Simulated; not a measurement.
**Question.** SiC (wurtzite, P6_3mc) is relaxed with r²SCAN (plane waves, PAW). What lattice parameters of the conventional cell result?

**Answer.** a = 3.075 Å, c = 5.048 Å.

**Question.** Give the free coordinates with the occupied sites.

**Answer.** In one choice of origin and axes:

| atom | site | symmetry | x | y | z |
|---|---|---|---|---|---|
| Si | 2b | 3m. | 0.6667 | 0.3333 | 0.0005 |
| C | 2b | 3m. | 0.3333 | 0.6667 | 0.1247 |

**Question.** Is it a metal or does it have a gap at this level?

**Answer.** A gap of 2.65 eV, indirect.

Measured, for comparison: gap (eV) 3.33 [temperature not stated; as given in Daiki Deguchi, Kazunori Sato, Hiori Kino et al., Japanese Journal of Applied Physics (2016), arXiv:1512.06930] against 2.65; a (Å) 3.076 [room temperature; as given in Beate Paulus, Fa-Jian Shi, Hermann Stoll, Journal of Physics Condensed Matter (1997), arXiv:cond-mat/9701136] against 3.075; c (Å) 5.048 [room temperature; as given in Beate Paulus, Fa-Jian Shi, Hermann Stoll, Journal of Physics Condensed Matter (1997), arXiv:cond-mat/9701136] against 5.048. The calculation is for a static lattice.

The cell was relaxed with r²SCAN under the symmetry of its start; phonons on a q-mesh show no instability.

Potentials: the later of the program's two PAW sets.
